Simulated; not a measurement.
With DFT-PBEsol with PAW potentials, Al in the fcc (Cu type) structure (Fm-3m) relaxes to a = 4.014 Å. Al has 12 nearest neighbours from 2.84 Å (cuboctahedral).

Electronic character: metallic (no gap).

The bulk modulus is 82.5 GPa. The relaxed-ion elastic constants in GPa are C11 = 119, C12 = 64.1, C44 = 36.7. The elastic constants imply a Debye temperature near 454 K.

Measured, for comparison: a (Å) 4.018 [static lattice; 0 K; as given in Daniel Mejia-Rodriguez, S. B. Trickey, Physical review. B. (2018), arXiv:1807.09216] against 4.014; B₀ (GPa) 80.8 [static lattice; 0 K; as given in H. Levämäki, M. P. J. Punkkinen, K. Kokko et al., Physical Review B (2014), arXiv:1402.3671] against 82.5; C11 (GPa) 114 [0 K or low temperature; 0 K; as given in Changle Li, Song Lu, Levente Vitos, Scripta Materialia (2021), arXiv:2102.01972] against 119. The calculation is for a static lattice.

The PBEsol relaxation kept the symmetry of its start. As this level gives no gap, shear constants depend on the k-mesh and smearing (Fermi–Dirac, 0.1 eV here).

Potentials: the earlier of the program's two PAW sets. The files were generated under PBE; for other functionals the program regenerates the frozen cores, and for LDA and PBEsol the local potential too.
